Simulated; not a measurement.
## How the interlayer binding energy of 1T (CdI2-type) ZrS₂ moves with the method

Reference value: 17.0 meV/Å² (published RPA@PBE value, bulk, per in-plane cell area per layer; no zero-point energy; arXiv:1612.03524).

**Question.** Put these levels in order of the interlayer binding energy that they give for 1T (CdI2-type) ZrS₂, smallest first: LDA, PBE, r²SCAN+rVV10.

**Answer.** PBE (0.7 meV/Å²), LDA (13.3 meV/Å²), r²SCAN+rVV10 (17.9 meV/Å²)

Unless a cell is named, each level is at its own relaxed cell (LDA 21.09, PBE 26.53, r²SCAN+rVV10 22.84 Å³/atom).

Differences against the reference: LDA -22 %, PBE -96 %, r²SCAN+rVV10 +5.3 %.

The reference is itself a calculation, with limits of its own.  PBE, LDA: the cell comes from a level without a dispersion term, which matters for the spacing of layers, chains or molecules. Each level is taken at its own relaxed cell. The program's density-functional and Hartree–Fock values are scalar-relativistic unless marked +SOC, with PAW data made under PBE.

Differences are worked out from the printed values.
